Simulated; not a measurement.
**Redistribution: C2H3F3 + C2H4Cl2 → CClF3 + C3H7Cl**

Gas-phase species: C2H3F3 (1,1,1-trifluoroethane) `CC(F)(F)F`, singlet; C2H4Cl2 (1,1-dichloroethane) `CC(Cl)Cl`, singlet; CClF3 `FC(F)(F)Cl`, singlet; C3H7Cl (2-chloropropane) `CC(C)Cl`, singlet. The partners trade CH3 for Cl; both sit on C, so the bond types are kept.

Shapes, held fixed at every level: PBE0-D4/def2-TZVP. Programs: an electronic-structure code. The zero-point and thermal change to 298 K, harmonic and unscaled (PBE0-D4/def2-TZVP), is -0.5 kJ/mol.

**What was measured.** Tabulated heats of formation (Active Thermochemical Tables, CRC Handbook of Chemistry and Physics): C2H3F3 -744.6 (CRC); C2H4Cl2 -127.4 (ATcT); CClF3 -710.3 (ATcT); C3H7Cl -144.9 (CRC) kJ/mol, which give ΔH(298 K) = +16.8 kJ/mol.

| level | kind | ΔH (kJ/mol) | computed − measured | core time (all species) |
| --- | --- | --- | --- | --- |
| PBE-D4/def2-TZVPP | GGA | +24.3 | +7.5 | 19 s |
| r2SCAN-D4/def2-TZVPP | meta-GGA | +25.8 | +9.0 | 34 s |
| B3LYP-D4/def2-TZVPP | global hybrid | +29.2 | +12.4 | 31 s |
| wB97M-V/def2-TZVPP | range-separated hybrid | +27.5 | +10.7 | 74 s |
| wB97X-V/def2-TZVPP | range-separated hybrid | +28.3 | +11.5 | 52 s |
| CCSD/def2-SVP | coupled cluster or CI | +22.9 | +6.1 | – |
| CCSD(T)/CBS estimate | coupled cluster or CI | +31.5 | +14.7 | – |

Nearest: CCSD/def2-SVP (+6.1); farthest: CCSD(T)/CBS estimate (+14.7). 3 of 7 levels lie within 10 kJ/mol. The heats of C2H3F3 (1,1,1-trifluoroethane), C3H7Cl (2-chloropropane) come from older tables and can be uncertain by 10 kJ/mol or more. The CCSD(T) estimate misses by more than it usually does, so one of the tabulated heats may be at fault. The CBS estimate extrapolates MP2 from def2-TZVPP and def2-QZVPP and adds CCSD(T) − MP2 in the triple-zeta set, cores frozen. Core time is wall time times threads, on shared x86 and Arm servers, and rough.

Time and hardware: 36 timed runs behind this (inputs of 5 to 11 atoms) needed 1 s to 6.8 min of wall time each (median 6.3 s), on 2 threads of Arm Neoverse V1 or Arm Neoverse V2 (where recorded). Of these: PBE-D4/def2-TZVPP single point (4 runs), 1.4 to 3.8 s each; r2SCAN-D4/def2-TZVPP single point (4 runs), 2.2 to 7 s each; wB97M-V/def2-TZVPP single point (4 runs), 4.6 to 16 s each; PBE0-D4/def2-TZVP vibrational analysis (4 runs), 26 s to 3.4 min each. This isn't a like-for-like benchmark. Some hosts were shared, so the times are rough. The program was a development build.
